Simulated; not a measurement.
# Property card for HfO$_{2}$

HfO2:
```
CELL_PARAMETERS angstrom
      5.09648     0.00000     0.00000
      0.00000     5.17804     0.00000
     -0.88063     0.00000     5.19682
ATOMIC_POSITIONS crystal
  Hf 0.27715 0.45704 0.70818
  Hf 0.72285 0.54296 0.29182
  Hf 0.72285 0.95704 0.79182
  Hf 0.27715 0.04296 0.20818
  O  0.44714 0.74181 0.98002
  O  0.55286 0.25819 0.01998
  O  0.55286 0.24181 0.51998
  O  0.44714 0.75819 0.48002
  O  0.07128 0.33744 0.34077
  O  0.92872 0.66256 0.65923
  O  0.92872 0.83744 0.15923
  O  0.07128 0.16256 0.84077
```

Space group P2_1/c (No. 14); conventional cell a = 5.096 Å, b = 5.178 Å, c = 5.271 Å, α = 90.00°, β = 99.62°, γ = 90.00°.

Method: PBEsol (plane waves, PAW). Geometry: relaxed at this level of theory. Other levels are named where they apply.

**Cell and energy**

- Volume per atom: 11.43 Å³
- Density: 10.19 g/cm³
- Formation energy from the elements (no fitted shifts): -3.52 eV/atom

**Electronic structure**

- Band gap = 3.97 eV (indirect)
- Valence-band maximum = at Γ
- Conduction-band minimum = at Y2 (k = 0.500, 0.000, 0.000 in fractions of the reciprocal vectors)
- Smallest direct gap on the standard path = 4.07 eV
- Electron effective mass = 0.97, 0.97, 3.4 mₑ (principal values)
- Hole effective mass = 1.9 along y, 2.5 along z (mₑ)
- Gap with spin–orbit coupling = 3.97 eV

**Mechanics**

* **Elastic constants (relaxed ions, GPa)**: C11 = 325, C22 = 422, C33 = 270, C12 = 173, C13 = 95.1, C23 = 160, C44 = 94.0, C55 = 95.7, C66 = 140, C15 = 48.0, C25 = -8.4, C35 = 13.0, C46 = -9.9
* **Mechanical stability**: stable (all eigenvalues of C positive)
* **Hill bulk and shear moduli**: 196 and 101 GPa
* **Young's modulus**: 258 GPa
* **Poisson's ratio**: 0.28
* **Debye temperature from the elastic constants**: 463 K

**Dielectric response**

- Electronic dielectric constant ε∞ (DFPT) = 5.04 (xx), 5.07 (yy), 4.75 (zz)
- Born charges (a third of the trace) = Hf +5.15, O -2.60 to -2.55 e

Measured values beside these (the calculation is for a static lattice, so differences also hold thermal and zero-point effects unless the basis says static lattice):

| quantity | measured | PBEsol | basis and source |
|---|---|---|---|
| gap (eV) | 5.70 | 3.97 (3.97 with spin–orbit coupling) | temperature not stated; as given in Kamal Choudhary, Qin Zhang, Andrew C.E. Reid et al., Scientific Data (2018), arXiv:1804.01032 |

The cell was relaxed with PBEsol under the symmetry of its start. The run is not spin-polarised. The references are the lowest solids computed at this level, not always the standard phases (solids in place of the gases). Spin–orbit coupling is left out wherever it is not named.

Potentials: the earlier of the program's two PAW sets. The files were generated under PBE; for other functionals the program regenerates the frozen cores, and for LDA and PBEsol the local potential too.
